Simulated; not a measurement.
According to the unnamed program at the LDA level (PAW), GaS in the hexagonal phase (P6_3/mmc; Ga on 4f, S on 4f) relaxes to a = 3.537 Å, c = 15.237 Å. Ga has 3 nearest neighbours from 2.31 Å (trigonal pyramidal); S has 3 nearest neighbours from 2.31 Å (trigonal pyramidal). Its formation energy from the elements is -0.67 eV/atom, with no fitted shifts.

The Kohn–Sham gap is 1.37 eV (indirect). The valence maximum lies at Γ and the conduction minimum at M (3 equivalent valleys). The screened hybrid HSE06 puts the gap at 2.21 eV. Gap from LDA with spin–orbit coupling: 1.37 eV. Electrons at the band edge weigh 0.24, 1.1, 13 mₑ (principal values). The hole mass is 0.14, 2.6, 2.6 mₑ (principal values).

The relaxed-ion elastic constants in GPa are C11 = 123, C12 = 32.5, C13 = 10.6, C33 = 36.7, C44 = 10.1. The elastic constants imply a Debye temperature near 284 K. Perturbation theory gives ε∞ = 7.27 (xx = yy), 5.81 (zz). Born charges are Ga +1.79, S -1.79 e. Bader charges are Ga +0.77, S -0.77 e.

Measured, for comparison: gap (eV) 2.50 [compiled measured gap; temperature not stated; as given in Manish Kothakonda, Aaron D. Kaplan, Eric B. Isaacs et al., ACS Materials Au (2022), arXiv:2208.02841] against 1.37 (1.37 with spin–orbit coupling); HSE06 2.21. The calculation is for a static lattice.

Symmetry was held in the LDA relaxation. A crystal of weakly bound layers computed without a dispersion correction: the cell and the soft elastic constants depend strongly on that. The references are the lowest solids computed at this level, not always the standard phases. Scalar-relativistic: spin–orbit coupling is off unless named, which matters more the heavier the elements.

Potentials: the later of the program's two PAW sets.
